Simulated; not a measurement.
For rock-salt YN, PBE (plane waves, PAW) gives:

| Property | Result |
|---|---|
| equilibrium lattice constant a | 4.906 Å |
| bulk modulus | 159 GPa |
| band gap at the measured cell | 0.18 eV |

### Question
What does HSE06 (plane waves, PAW) give for the same quantities?

### Answer

- lattice constant a: 4.882 Å (drops by 0.5 %)
- bulk modulus: 172 GPa (rises by 8.2 %)
- band gap at the measured cell: 1.08 eV (goes up by 0.90 eV)

For comparison: lattice constant a 4.877 Å (measured, temperature not stated, not corrected to a static lattice; as tabulated in Soto et al. (2007), arXiv:cond-mat/0703568).

Changes are worked out from the printed values.

Unless a cell is named, each level is at its own relaxed cell (PBE 14.76, HSE06 14.54 Å³/atom).

Levels without +SOC have no spin–orbit coupling; where heavier elements are present it shifts gaps, mostly down, and can invert bands. Density-functional gaps are differences of (generalised) Kohn–Sham levels.

The program's density-functional and Hartree–Fock values are scalar-relativistic unless marked +SOC, with PAW data made under PBE.
